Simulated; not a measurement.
System: grey tin (α-Sn). Method: PBE+SOC (PAW).

Numerical settings: plane-wave cutoff 520 eV, 20×20×20 k mesh, Fermi–Dirac smearing 0.05 eV, PAW data made under PBE.

Computed at the level's own relaxed cell.

```yaml
crystal:
  lattice:
    - [0.00000, 3.32781, 3.32781]
    - [3.32781, 0.00000, 3.32781]
    - [3.32781, 3.32781, 0.00000]
  atoms:
    - { symbol: Sn, position: [0.50000, 0.50000, 0.50000] }
    - { symbol: Sn, position: [0.75000, 0.75000, 0.75000] }
```

Problem. Give the elastic tensor (Voigt notation, GPa, ions relaxed, in the Cartesian axes of the cell as printed).

Solution. 
```
   54.8    25.7    25.7     0.0     0.0     0.0
   25.7    54.8    25.7     0.0     0.0     0.0
   25.7    25.7    54.8     0.0     0.0     0.0
    0.0     0.0     0.0    25.2     0.0     0.0
    0.0     0.0     0.0     0.0    25.2     0.0
    0.0     0.0     0.0     0.0     0.0    25.2
```

Measured, for comparison: elastic constant C11 69 GPa, elastic constant C12 29.3 GPa, elastic constant C44 36.2 GPa (low temperature, zero-point motion not removed; as tabulated in Tanner et al. (2021), arXiv:2110.11888). Computed (rounded) less measured: elastic constant C11 -21 %, elastic constant C12 -12 %, elastic constant C44 -30 %.

Note: the solid has no gap at this level, in line with grey tin being a zero-gap semimetal.
